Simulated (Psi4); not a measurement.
**CH3N (methanimine): PBE/cc-pVTZ**

Aim: the vertical ionisation energy of CH3N (methanimine) at PBE/cc-pVTZ, from 2 runs. 

The results are computed with Psi4 1.11.

1 further run of the same task is left out (set aside as unsound or not needed).

**Experimental background.**

NIST CCCBDB quotes, for the gas: dipole moment 2 D.

How close the calculation comes is told below.

**1. Starting point**

CH3N has 5 atoms, charge 0, and is taken as a singlet. As SMILES, `C=N`. The coordinates come from a PBE0-D4/def2-TZVP relaxation.

Bond lengths: C1–N2 1.261 Å, C1–H3 1.096 Å, C1–H4 1.092 Å, N2–H5 1.021 Å. Angles: C1–N2–H5 111.0°, N2–C1–H3 124.9°, N2–C1–H4 118.8°, H3–C1–H4 116.3°.

**2. Energy and gradient at PBE/cc-pVTZ**

The input, ch3n.xyz:

```xyz
5
CH3N
C     -0.037200    -0.386500     0.038000
N      0.623200     0.654300    -0.225900
H     -1.090200    -0.400600     0.342700
H      0.457500    -1.356900    -0.036200
H      0.046700     1.489800    -0.118600
```

The input, job.py:

```python
import psi4

psi4.set_memory('1600 MB')
psi4.set_num_threads(1)
psi4.core.set_output_file('ch3n.out', False)

with open('ch3n.xyz') as f:
    atoms = ''.join(f.readlines()[2:])
geom = psi4.geometry('0 1\n' + atoms + 'symmetry c1\nno_reorient\nno_com')

psi4.set_options({
    'basis': 'cc-pVTZ',
    'reference': 'rks',
    'puream': True,
    'e_convergence': 1e-09,
    'd_convergence': 1e-08,
    'scf_type': 'pk',
    'dft_radial_points': 99,
    'dft_spherical_points': 590,
})

result, w = psi4.gradient("pbe", molecule=geom, return_wfn=True)
print('gradient / Eh bohr^-1')
print(result.np.round(6))
print(f'energy = {w.energy():.10f} Eh')
for k, v in sorted(psi4.core.scalar_variables().items()):
    print(f'{k:45s} {v:18.10f}')
```

The run is started by

```console
$ python job.py
```

ch3n.out:

```text
[...]
  Running in c1 symmetry.
[...]
  Nuclear repulsion =   33.051917185351492
[...]
  Multiplicity = 1
[...]
  Nalpha       = 8
  Nbeta        = 8
[...]
    Number of basis functions: 102
[...]
   @RKS iter   1:   -94.26676861052151   -1.64753e-01   7.57138e-03 DIIS/ADIIS
[...]
   @RKS iter  10:   -94.54260832407245   -1.48930e-11   7.61466e-09 DIIS
[...]
    Orbital Energies [Eh]
    ---------------------
    Doubly Occupied:
       1A    -13.981650     2A     -9.928760     3A     -0.829865
       4A     -0.561549     5A     -0.452718     6A     -0.381129
       7A     -0.304203     8A     -0.225953
[...]
  @RKS Final Energy:   -94.54260832407245
   => Energetics <=
    Nuclear Repulsion Energy =             33.0519171853514919
    One-Electron Energy =                -192.3564138821855067
    Two-Electron Energy =                  78.0458882359508124
    DFT Exchange-Correlation Energy =     -13.2839998631892531
    Empirical Dispersion Energy =           0.0000000000000000
    VV10 Nonlocal Energy =                  0.0000000000000000
    Total Energy =                        -94.5426083240724466
[...]
 Multipole Moments:
 ------------------------------------------------------------------------------------
     Multipole            Electronic (a.u.)      Nuclear  (a.u.)        Total (a.u.)
 ------------------------------------------------------------------------------------
 L = 1.  Multiply by 2.5417464519 to convert [e a0] to [Debye]
 Dipole X            :         -7.3939032            6.7145749           -0.6793283
 Dipole Y            :         -3.8970362            3.7669801           -0.1300561
 Dipole Z            :          2.4073836           -2.2022868            0.2050968
 Magnitude           :                                                    0.7214335
[...]
  -Total Gradient:
     Atom            X                  Y                   Z
    ------   -----------------  -----------------  -----------------
       1        0.006338232586     0.007581316763    -0.002364575532
       2       -0.013762251734    -0.007464122560     0.004497493815
       3        0.005157041905     0.001195058812    -0.001570675219
       4       -0.002031443844     0.004716418530     0.000253005856
       5        0.004297559711    -0.006026648889    -0.000815143112
[...]
```

On the terminal:

```text
gradient / Eh bohr^-1
[[ 0.006338  0.007581 -0.002365]
 [-0.013762 -0.007464  0.004497]
 [ 0.005157  0.001195 -0.001571]
 [-0.002031  0.004716  0.000253]
 [ 0.004298 -0.006027 -0.000815]]
energy = -94.5426083241 Eh
CURRENT ENERGY                                    -94.5426083241
CURRENT REFERENCE ENERGY                          -94.5426083241
DD SOLVATION ENERGY                                 0.0000000000
DFT FUNCTIONAL TOTAL ENERGY                       -94.5426083241
DFT TOTAL ENERGY                                  -94.5426083241
DFT VV10 ENERGY                                     0.0000000000
DFT XC ENERGY                                     -13.2839998632
GRID ELECTRONS ALPHA                                8.0000000326
GRID ELECTRONS BETA                                 8.0000000326
GRID ELECTRONS TOTAL                               16.0000000651
NUCLEAR REPULSION ENERGY                           33.0519171854
ONE-ELECTRON ENERGY                              -192.3564138822
PCM POLARIZATION ENERGY                             0.0000000000
PE ENERGY                                           0.0000000000
SCF ITERATION ENERGY                              -94.5426083241
SCF ITERATIONS                                     10.0000000000
SCF TOTAL ENERGY                                  -94.5426083241
TWO-ELECTRON ENERGY                                78.0458882360
XC GRID RADIAL POINTS                              99.0000000000
XC GRID SPHERICAL POINTS                          590.0000000000
XC GRID TOTAL POINTS                           280304.0000000000
```

Wall time 23 s (1 thread of Intel Xeon Platinum 8375C at 2.90GHz (Ice Lake), shared host); peak memory 0.71 GiB.

**3. The doublet cation at the same level**

The input, calc.inp:

```
memory 1600 mb

molecule m {
  1 2
  C     -0.037200    -0.386500     0.038000
  N      0.623200     0.654300    -0.225900
  H     -1.090200    -0.400600     0.342700
  H      0.457500    -1.356900    -0.036200
  H      0.046700     1.489800    -0.118600
  symmetry c1
  no_reorient
  no_com
}

set {
  basis cc-pVTZ
  reference uks
  puream true
  e_convergence 1e-09
  d_convergence 1e-08
  scf_type pk
  dft_radial_points 99
  dft_spherical_points 590
  maxiter 200
}

E, wfn = gradient("pbe", return_wfn=True)
oeprop(wfn, "LOWDIN_CHARGES", "WIBERG_LOWDIN_INDICES", "MULLIKEN_CHARGES")
```

The run is started by

```console
$ psi4 -i calc.inp -o calc.out -n 1
```

calc.out (excerpt; [...] marks lines left out):

```text
[...]
  Running in c1 symmetry.
[...]
  Nuclear repulsion =   33.051917185351492
[...]
  Multiplicity = 2
[...]
  Nalpha       = 8
  Nbeta        = 7
[...]
    Number of basis functions: 102
[...]
   @UKS iter   1:   -94.06580916806946    3.62062e-02   4.55425e-03 ADIIS/DIIS
[...]
   @UKS iter  12:   -94.15940350956967   -9.13758e-12   4.28041e-09 DIIS
[...]
   @S^2 Observed:                7.566224368E-01
[...]
  @UKS Final Energy:   -94.15940350956967
   => Energetics <=
    Nuclear Repulsion Energy =             33.0519171853514919
    One-Electron Energy =                -186.8674190496988672
    Two-Electron Energy =                  72.5990855723873096
    DFT Exchange-Correlation Energy =     -12.9429872176096143
    Empirical Dispersion Energy =           0.0000000000000000
    VV10 Nonlocal Energy =                  0.0000000000000000
    Total Energy =                        -94.1594035095696711
[...]
 Multipole Moments:
 ------------------------------------------------------------------------------------
     Multipole            Electronic (a.u.)      Nuclear  (a.u.)        Total (a.u.)
 ------------------------------------------------------------------------------------
 L = 1.  Multiply by 2.5417464519 to convert [e a0] to [Debye]
 Dipole X            :         -6.8635163            6.7145749           -0.1489415
 Dipole Y            :         -3.6241814            3.7669801            0.1427986
 Dipole Z            :          2.2351627           -2.2022868            0.0328759
 Magnitude           :                                                    0.2089398
[...]
  -Total Gradient:
     Atom            X                  Y                   Z
    ------   -----------------  -----------------  -----------------
       1       -0.059090313200    -0.004239067217     0.017339984711
       2        0.068912523749     0.035480472567    -0.022378092299
       3        0.012500722696    -0.006569112092    -0.003141853112
       4       -0.001620079666     0.014596557514    -0.000562114113
       5       -0.020703788431    -0.039267012105     0.008742214767
[...]
  Mulliken Charges: (a.u.)
   Center  Symbol    Alpha    Beta     Spin     Total
       1     C     2.94291  2.97064 -0.02773  0.08645
       2     N     3.80390  3.02521  0.77869  0.17088
       3     H     0.43973  0.31926  0.12047  0.24101
       4     H     0.41700  0.34365  0.07335  0.23935
[...]
```

It took 36 s on 1 thread of Intel Xeon Platinum 8375C at 2.90GHz (Ice Lake), shared host; peak memory 0.72 GiB.

**4. Outcome**

At PBE/cc-pVTZ:

| quantity | value |
| --- | --- |
| singlet CH3N: total energy | -94.54261 Eh |
| singlet CH3N: dipole moment | 1.83 D |
| singlet CH3N: HOMO energy | -6.15 eV |
| singlet CH3N: LUMO energy | -1.53 eV |
| singlet CH3N: HOMO–LUMO gap | 4.62 eV |
| singlet CH3N: largest force on an atom | 0.838 eV/Å |
| doublet cation: total energy | -94.15940 Eh |
| doublet cation: HOMO energy (highest over α and β) | -16.74 eV |
| doublet cation: LUMO energy (lowest over α and β) | -14.62 eV |
| doublet cation: ⟨S²⟩ | 0.757 |
| doublet cation: largest force on an atom | 4.149 eV/Å |
| vertical ionisation energy (to the doublet cation) | 10.428 eV |

What this shows: The vertical ionisation energy comes to 10.43 eV (240 kcal/mol). The largest force (singlet CH3N) is 0.84 eV/Å: the shape isn't a stationary point for this species at this level. The negative HOMO energy of the first species, 6.15 eV, lies 4.28 eV below that difference. At PBE/cc-pVTZ: The measured dipole moment is 2.00 D (NIST CCCBDB); the computed value is 0.17 D (8 %) too low. Mulliken charges (doublet cation) run from +0.09 on C1 to +0.26 on H5; they depend strongly on the basis.
